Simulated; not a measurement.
## Bulk modulus of some elemental metals

Method: HSE06 (PAW). References are measured values corrected to a static lattice or taken at low temperature (these still hold zero-point motion). The table is a random draw of 10 from 22 solids with such references.

Values in GPa.

```
solid          reference  HSE06  error (%)
------  ----------------  -----  ---------
fcc Pd     195 (187–198)    175      -10.3
fcc Sr              12.5   11.5       -8.0
bcc W      312 (300–328)    335       +7.4
fcc Al  80.8 (77.1–82.0)   82.6       +2.2
bcc Nb               173    180       +4.0
bcc Ba  9.34 (9.34–10.6)   7.98      -14.6
fcc Rh     271 (271–289)    291       +7.4
fcc Au               182    146      -19.8
bcc K               3.75   3.47       -7.5
fcc Pt               289    277       -4.2
```

Over these 10 solids the mean error is -4.3 %, the mean absolute error 8.5 % (median 7.4 %), and the worst case fcc Au at -19.8 %; the value is too low in 6 of 10 cases. Over all 22 the mean error is -3.0 % and the mean absolute error 9.2 % (median 7.8 %).

All these references are brought to a static lattice.

Spin–orbit coupling is left out, also for the solids with elements from indium on (bcc W, bcc Ba, fcc Au, fcc Pt); its size isn't shown.

Brackets give the range of our sources, which can hold other temperatures.

Differences are worked out from the printed values.

Each level is taken at its own relaxed cell. The program's density-functional and Hartree–Fock values are scalar-relativistic unless marked +SOC, with PAW data made under PBE.

The program's runs of the 10 crystals in the table have no spin polarisation. A magnetic state wasn't tried for fcc Pd, fcc Rh, fcc Pt with meta-GGA or hybrid levels, which favour moments.

Not in this set, of the elemental metals with a reference value in our tables and a result at some level: 12 for no value at HSE06 (not run, a failed fit, an unstable or unbound cell, or a value held back for tests); 6 for sources at odds; 3 for a reference at room or unstated temperature; 1 for a run that failed a test (HSE06). These can be a level's worst cases. Values held back for tests aren't counted. Layered and molecular crystals are counted apart. The metals Ce to Yb are counted apart.

References as tabulated in Levämäki et al. (2014), arXiv:1402.3671; doi:10.1021/acs.jctc.3c00612; Mejia-Rodriguez and Trickey (2018), arXiv:1807.09216.

The program is an electronic-structure code.
